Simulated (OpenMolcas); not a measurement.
# CH2Cl2 (dichloromethane) at TPSS/def2-TZVP

What is the vertical singlet–triplet gap of CH2Cl2 (dichloromethane) at TPSS/def2-TZVP? 

The results are computed with OpenMolcas 26.06.

**Measured values to compare with.**

NIST CCCBDB quotes, for the gas: dipole moment 1.6 D.

The runs below are set against these values where they give the same quantity.

**1. The molecule**

CH2Cl2: 5 atoms, total charge 0, spin state singlet. SMILES: `ClCCl`. The shape is that of a PBE0-D4/def2-TZVP optimisation.

Bond lengths: Cl1–C2 1.762 Å, C2–Cl3 1.762 Å, C2–H4 1.086 Å, C2–H5 1.086 Å. Angles: Cl1–C2–Cl3 112.9°, Cl1–C2–H4 108.1°, Cl1–C2–H5 108.1°, Cl3–C2–H4 108.1°, Cl3–C2–H5 108.1°, H4–C2–H5 111.4°.

**2. A single-point energy at TPSS/def2-TZVP**

Input file job.inp:

```
&gateway
baslib
$CurrDir
coord
5
bohr
Cl     3.08167088    -0.63999355     0.50145772
C     -0.19103241    -0.15622366     0.11884488
Cl    -0.89614592     2.42725872    -1.86092670
H     -0.99212511    -1.84569551    -0.72582491
H     -1.00232963     0.21467289     1.96646790
basis
def2-TZVP
group
NoSym
&seward
gridinput
Grid=Coarse
End of Grid
&scf
ksdft
2
1.0 MGGA_X_TPSS
1.0 MGGA_C_TPSS
prorbitals
1 1
```

The basis set def2-TZVP is read from a file made from the Basis Set Exchange's data (not shown).

The run is started by

```sh
$ export MOLCAS_MEM=1860
$ pymolcas job.inp > job.log
```

What it wrote (excerpt; [...] marks lines left out):

```text
--- Start Module: gateway ---
[...]
--- Stop Module: gateway /rc=_RC_ALL_IS_WELL_ ---
--- Start Module: seward ---
[...]
      Basis functions          117
--- Stop Module: seward /rc=_RC_ALL_IS_WELL_ ---
[...]
--- Start Module: scf ---
[...]
       Convergence after  12 Iterations
[...]
::    Total KS-DFT energy                            -959.7945689799
[...]
      Total spin, S                                     0.0000000000
[...]
      Total electronic charge=   42.000000
      Total            charge=   -0.000000
[...]
      Dipole Moment (debye):
      Origin of the operator (angstrom)=    0.4546    0.3718   -0.2828
                   X= -1.1296E+00               Y= -9.2376E-01               Z=  7.0266E-01           Total=  1.6196E+00
      Quadrupole Moment (debye*angstrom):
[...]
--- Stop Module: scf /rc=_RC_ALL_IS_WELL_ ---
[...]
```

Run time: 15 s. Hardware: 1 thread of Arm Neoverse V1, shared host; peak memory 0.72 GiB.

**3. The triplet, same level**

Input file job.inp:

```
&GATEWAY
  BasLib=$CurrDir
  Coord
  5
  bohr
  Cl     3.08167088    -0.63999355     0.50145772
  C     -0.19103241    -0.15622366     0.11884488
  Cl    -0.89614592     2.42725872    -1.86092670
  H     -0.99212511    -1.84569551    -0.72582491
  H     -1.00232963     0.21467289     1.96646790
  Basis=def2-TZVP
  Group=NoSym

&SEWARD
  GridInput
  Grid=Coarse
  End of Grid

&SCF
  UHF
  Spin=3
  KSDFT=2
  1.0 MGGA_X_TPSS
  1.0 MGGA_C_TPSS
  PrOrbitals=1 1
```

The basis set def2-TZVP is read from a file made from the Basis Set Exchange's data (not shown).

The run is started by

```sh
$ export MOLCAS_MEM=1860
$ pymolcas job.inp > job.log
```

What it wrote (excerpt; [...] marks lines left out):

```text
--- Start Module: gateway ---
[...]
--- Stop Module: gateway /rc=_RC_ALL_IS_WELL_ ---
--- Start Module: seward ---
[...]
      Basis functions          117
--- Stop Module: seward /rc=_RC_ALL_IS_WELL_ ---
[...]
--- Start Module: scf ---
[...]
       Convergence after  27 Iterations
[...]
::    Total KS-DFT energy                            -959.5690379828
[...]
      Total spin, S                                     1.0013092847
[...]
      Total electronic charge=   42.000000
      Total            charge=   -0.000000
[...]
      Dipole Moment (debye):
      Origin of the operator (angstrom)=    0.4546    0.3718   -0.2828
                   X= -8.9094E-01               Y= -7.2860E-01               Z=  5.5421E-01           Total=  1.2774E+00
      Quadrupole Moment (debye*angstrom):
[...]
--- Stop Module: scf /rc=_RC_ALL_IS_WELL_ ---
[...]
```

It took 29 s on 1 thread of Arm Neoverse V1, shared host; peak memory 0.72 GiB.

**4. What came out**

At TPSS/def2-TZVP:

| quantity | value |
| --- | --- |
| singlet: total energy | -959.79457 Eh |
| singlet: dipole moment | 1.62 D |
| singlet: HOMO energy | -7.39 eV |
| singlet: LUMO energy | -0.92 eV |
| singlet: HOMO–LUMO gap | 6.47 eV |
| triplet: total energy | -959.56904 Eh |
| triplet: dipole moment | 1.28 D |
| triplet: HOMO energy (highest over α and β) | -1.37 eV |
| triplet: ⟨S²⟩ | 2.004 |
| vertical energy of the triplet above the singlet | 6.137 eV |

In words: This program's gradients are faulty for this kind of reference, so any forces in the log (triplet) can't be trusted; the energy can. At this shape the triplet lies 6.14 eV (142 kcal/mol) above the singlet. Mulliken charges (singlet) run from -0.11 on Cl1 to +0.16 on H4; they depend strongly on the basis. At TPSS/def2-TZVP: Experiment gives 1.60 D for the dipole moment (NIST CCCBDB), so the computed value is 0.02 D (1.2 %) too high. Mulliken charges (triplet) run from -0.17 on C2 to +0.15 on H4; they depend strongly on the basis.
